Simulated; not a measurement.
In plane-wave PAW PBE, SiC in the wurtzite structure (P6_3mc) relaxes to a = 3.092 Å, c = 5.074 Å. Si has 4 nearest neighbours from 1.89 Å (tetrahedral); C has 4 nearest neighbours from 1.89 Å (tetrahedral). Its formation energy from the elements is -0.20 eV/atom, with no fitted shifts.

The Kohn–Sham gap is 2.31 eV (indirect). The valence maximum lies at Γ and the conduction minimum at K (2 equivalent valleys). HSE06 on the same cell gives 3.19 eV. Electrons at the band edge weigh 0.27, 0.44, 0.44 mₑ (principal values).

The bulk modulus is 213 GPa. The relaxed-ion elastic constants in GPa are C11 = 493, C12 = 101, C13 = 50.2, C33 = 531, C44 = 151. The elastic constants imply a Debye temperature near 1140 K. Perturbation theory gives ε∞ = 6.96 (xx = yy), 7.32 (zz). Letting the ions move raises it to ε0 = 10.2 (xx = yy), 11.4 (zz). Born charges are Si +2.73, C -2.73 e. The phonon dispersion is stable (no imaginary branch). Without the LO–TO term the highest mode at Γ lies at 815 cm⁻¹. Bader charges are Si +2.76, C -2.76 e.

Measured, for comparison: gap (eV) 3.33 [temperature not stated; as given in Daiki Deguchi, Kazunori Sato, Hiori Kino et al., Japanese Journal of Applied Physics (2016), arXiv:1512.06930] against 2.31; HSE06 3.19; a (Å) 3.076 [room temperature; as given in Beate Paulus, Fa-Jian Shi, Hermann Stoll, Journal of Physics Condensed Matter (1997), arXiv:cond-mat/9701136] against 3.092; c (Å) 5.048 [room temperature; as given in Beate Paulus, Fa-Jian Shi, Hermann Stoll, Journal of Physics Condensed Matter (1997), arXiv:cond-mat/9701136] against 5.074. The calculation is for a static lattice.

The cell was relaxed with PBE under the symmetry of its start. The references are the lowest solids computed at this level, not always the standard phases.

Potentials: the later of the program's two PAW sets.
